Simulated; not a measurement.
Work function of relaxed, unreconstructed slabs of fcc Ag (eV), each level at its own lattice constant:

```json
[
 {"face": "(100)", "atoms in the slab": "6", "LDA": "4.70", "PBE": "4.26", "PBEsol": "?", "r²SCAN": "4.22"},
 {"face": "(110)", "atoms in the slab": "12", "LDA": "4.63", "PBE": "4.20", "PBEsol": "4.32", "r²SCAN": "4.14"},
 {"face": "(111)", "atoms in the slab": "6", "LDA": "4.89", "PBE": "4.43", "PBEsol": "4.59", "r²SCAN": "4.40"}
]
```

Estimate the withheld value from the difference of PBEsol and PBE on the other faces.

Differences: (110) 0.12, (111) 0.16; mean 0.14. For the (100) face: 4.26 + (0.14) = 4.40 eV. The run gives 4.40 eV.

The lowest value belongs to the (110) face at every level.

Measured: (100) 4.36 ± 0.05 eV (measured, temperature not stated, our sources range from 4.36 to 4.42; as tabulated in Patra et al. (2017), arXiv:1702.08515); (110) 4.1 ± 0.1 eV (measured, temperature not stated, our sources range from 4.10 to 4.25; as tabulated in Patra et al. (2017), arXiv:1702.08515); (111) 4.53 ± 0.07 eV (measured, temperature not stated, our sources range from 4.53 to 4.75; as tabulated in Patra et al. (2017), arXiv:1702.08515).

The program's density-functional and Hartree–Fock values are scalar-relativistic unless marked +SOC, with PAW data made under PBE.

The program is a code for electronic structure.
